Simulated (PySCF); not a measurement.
**SiH4 (SMILES [SiH4]) at r2SCAN/cc-pVTZ**

What is the vertical singlet–triplet gap of SiH4 at r2SCAN/cc-pVTZ? The job is set up through a Python script.

Program for the calculation: PySCF 2.14.0.

7 further runs of the same task are left out: 7 set aside as unsound or not needed. Runs told in other sessions of the task aren't counted.

### Step 1. The system as given

SiH4 has 5 atoms, charge 0, and is taken as a singlet. As SMILES, `[SiH4]`. The coordinates come from a PBE0-D4/def2-TZVP relaxation.

Bond lengths: Si1–H2 1.485 Å, Si1–H3 1.485 Å, Si1–H4 1.485 Å, Si1–H5 1.485 Å. Angles: H2–Si1–H3 109.5°, H2–Si1–H4 109.5°, H2–Si1–H5 109.5°, H3–Si1–H4 109.5°, H3–Si1–H5 109.5°, H4–Si1–H5 109.5°.

### Step 2. The energy at r2SCAN/cc-pVTZ

Contents of job.py:

```python
from pyscf import gto, dft

mol = gto.M(
    atom='''
Si   0.000000   0.000000  -0.000100
H    0.967600  -0.688400   0.890900
H   -1.331000   0.044900   0.656000
H   -0.105100  -0.740300  -1.282600
H    0.468500   1.383800  -0.264200
''',
    basis='cc-pvtz',
    verbose=3,
    max_memory=1860,
)

myscf = dft.RKS(mol)
myscf.xc = 'r2scan'
myscf.conv_tol = 1e-10
myscf.grids.level = 5
myscf.kernel()
if not myscf.converged:
    myscf = myscf.newton().run(myscf.mo_coeff, myscf.mo_occ)

energy = myscf.e_tot
print(f'total energy: {energy:.8f} hartree')
```

Started as:

```sh
$ OMP_NUM_THREADS=1 python job.py
```

What it wrote:

```text
converged SCF energy = -291.856341168393
total energy: -291.85634117 hartree
```

Run time: 20 s. Hardware: 1 thread of Arm Neoverse N1, shared host; peak memory 0.46 GiB.

### Step 3. The triplet at the same level

Contents of job.py:

```python
from pyscf import gto, dft

mol = gto.M(
    atom='''
Si   0.000000   0.000000  -0.000100
H    0.967600  -0.688400   0.890900
H   -1.331000   0.044900   0.656000
H   -0.105100  -0.740300  -1.282600
H    0.468500   1.383800  -0.264200
''',
    spin=2,
    basis='cc-pvtz',
    verbose=4,
    max_memory=1860,
)

mf = dft.UKS(mol, xc='r2scan')
mf.conv_tol = 1e-10
mf.grids.level = 5
mf.kernel()
if not mf.converged:
    mf = mf.newton().run(mf.mo_coeff, mf.mo_occ)

energy = mf.e_tot
print('E(%s) = %.9f' % ('R2SCAN', energy))
```

Started as:

```sh
$ OMP_NUM_THREADS=1 python job.py
```

What it wrote:

```text
PySCF version 2.14.0

[INPUT] num. atoms = 5
[INPUT] num. electrons = 18
[INPUT] charge = 0
[INPUT] spin (= nelec alpha-beta = 2S) = 2
[INPUT] symmetry False subgroup None
[INPUT] Mole.unit = angstrom
[INPUT] Symbol           X                Y                Z      unit          X                Y                Z       unit  Magmom
[INPUT]  1 Si     0.000000000000   0.000000000000  -0.000100000000 AA    0.000000000000   0.000000000000  -0.000188972612 Bohr   0.0
[INPUT]  2 H      0.967600000000  -0.688400000000   0.890900000000 AA    1.828498998129  -1.300887464151   1.683557004375 Bohr   0.0
[INPUT]  3 H     -1.331000000000   0.044900000000   0.656000000000 AA   -2.515225471796   0.084848702993   1.239660337715 Bohr   0.0
[INPUT]  4 H     -0.105100000000  -0.740300000000  -1.282600000000 AA   -0.198610215692  -1.398964250016  -2.423762727367 Bohr   0.0
[INPUT]  5 H      0.468500000000   1.383800000000  -0.264200000000 AA    0.885336689359   2.615003011173  -0.499265642110 Bohr   0.0

nuclear repulsion = 21.2705882798215
number of shells = 33
number of NR pGTOs = 123
number of NR cGTOs = 90
basis = cc-pvtz
ecp = {}

******** <class 'pyscf.dft.uks.UKS'> ********
method = UKS
initial guess = minao
damping factor = 0
level_shift factor = 0
DIIS = <class 'pyscf.scf.diis.CDIIS'>
diis_start_cycle = 1
diis_space = 8
diis_damp = 0
SCF conv_tol = 1e-10
SCF conv_tol_grad = None
SCF max_cycles = 50
direct_scf = True
direct_scf_tol = 1e-13
number electrons alpha = 10  beta = 8
XC library pyscf.dft.libxc version 7.0.0
    S. Lehtola, C. Steigemann, M. J.T. Oliveira, and M. A.L. Marques.,  SoftwareX 7, 1–5 (2018)
XC functionals = r2scan
    J. W. Furness, A. D. Kaplan, J. Ning, J. P. Perdew, and J. Sun.,  J. Phys. Chem. Lett. 11, 8208-8215 (2020)
    J. W. Furness, A. D. Kaplan, J. Ning, J. P. Perdew, and J. Sun.,  J. Phys. Chem. Lett. 11, 9248-9248 (2020)
    J. W. Furness, A. D. Kaplan, J. Ning, J. P. Perdew, and J. Sun.,  J. Phys. Chem. Lett. 11, 8208-8215 (2020)
    J. W. Furness, A. D. Kaplan, J. Ning, J. P. Perdew, and J. Sun.,  J. Phys. Chem. Lett. 11, 9248-9248 (2020)
radial grids:
    Treutler-Ahlrichs [JCP 102, 346 (1995); DOI:10.1063/1.469408] (M4) radial grids

becke partition: Becke, JCP 88, 2547 (1988); DOI:10.1063/1.454033
pruning grids: <function nwchem_prune>
grids dens level: 5
symmetrized grids: False
atomic radii adjust function: <function treutler_atomic_radii_adjust>
small_rho_cutoff = 0
Set gradient conv threshold to 1e-05
tot grids = 137712
init E= -291.585281858725

[... the frontier-level lines of each cycle are left out ...]



cycle= 1 E= -291.520149344099  delta_E= 0.0651  |g|= 0.156  |ddm|= 3.21


cycle= 2 E= -291.403185294446  delta_E= 0.117  |g|= 0.345  |ddm|= 3.54


cycle= 3 E= -291.538070505511  delta_E= -0.135  |g|= 0.0755  |ddm|= 2.92


cycle= 4 E= -291.541263732626  delta_E= -0.00319  |g|= 0.054  |ddm|= 0.751


cycle= 5 E= -291.538448470395  delta_E= 0.00282  |g|= 0.0784  |ddm|= 0.488


cycle= 6 E= -291.54484840845  delta_E= -0.0064  |g|= 0.0216  |ddm|= 0.326


cycle= 7 E= -291.544908775526  delta_E= -6.04e-05  |g|= 0.0234  |ddm|= 0.192


cycle= 8 E= -291.545245261675  delta_E= -0.000336  |g|= 0.0155  |ddm|= 0.0239


cycle= 9 E= -291.545345334011  delta_E= -0.0001  |g|= 0.0122  |ddm|= 0.0422


cycle= 10 E= -291.54549558924  delta_E= -0.00015  |g|= 0.00283  |ddm|= 0.0592


cycle= 11 E= -291.54550422274  delta_E= -8.63e-06  |g|= 0.00046  |ddm|= 0.0192


cycle= 12 E= -291.545504385794  delta_E= -1.63e-07  |g|= 0.000449  |ddm|= 0.00391


cycle= 13 E= -291.545504535788  delta_E= -1.5e-07  |g|= 0.000365  |ddm|= 0.00397


cycle= 14 E= -291.545504474132  delta_E= 6.17e-08  |g|= 0.000399  |ddm|= 0.000999


cycle= 15 E= -291.545504519679  delta_E= -4.55e-08  |g|= 0.000395  |ddm|= 0.00114


cycle= 16 E= -291.545504602453  delta_E= -8.28e-08  |g|= 0.000411  |ddm|= 0.00356


cycle= 17 E= -291.545504747286  delta_E= -1.45e-07  |g|= 0.000489  |ddm|= 0.00716


cycle= 18 E= -291.545504193367  delta_E= 5.54e-07  |g|= 0.000235  |ddm|= 0.0379


cycle= 19 E= -291.545504211097  delta_E= -1.77e-08  |g|= 5.74e-05  |ddm|= 0.0129


cycle= 20 E= -291.545504222801  delta_E= -1.17e-08  |g|= 7.1e-05  |ddm|= 0.00788


cycle= 21 E= -291.545504218578  delta_E= 4.22e-09  |g|= 9.3e-06  |ddm|= 0.00645


cycle= 22 E= -291.545504218684  delta_E= -1.06e-10  |g|= 5.15e-06  |ddm|= 0.00111


cycle= 23 E= -291.545504218689  delta_E= -4.89e-12  |g|= 3.14e-06  |ddm|= 0.000205


Extra cycle  E= -291.545504218612  delta_E= 7.65e-11  |g|= 8.56e-06  |ddm|= 0.00011
converged SCF energy = -291.545504218612  <S^2> = 2.0149455  2S+1 = 3.0099472
E(R2SCAN) = -291.545504219
```

It took 97 s on 1 thread of Arm Neoverse N1, shared host; peak memory 0.5 GiB.

### Step 4. Results

Level: r2SCAN/cc-pVTZ.

| quantity | value |
| --- | --- |
| singlet: total energy | -291.85634 Eh |
| singlet: dipole moment | 0.00 D |
| singlet: HOMO energy | -8.87 eV |
| singlet: LUMO energy | 0.77 eV |
| singlet: HOMO–LUMO gap | 9.64 eV |
| triplet: total energy | -291.54550 Eh |
| triplet: dipole moment | 1.76 D |
| triplet: HOMO energy (highest over α and β) | -1.15 eV |
| triplet: ⟨S²⟩ | 2.015 |
| vertical energy of the triplet above the singlet | 8.458 eV |

What this shows: At this shape the triplet lies 8.46 eV (195 kcal/mol) above the singlet. Mulliken charges (singlet) run from -0.04 on H2 to +0.15 on Si1.
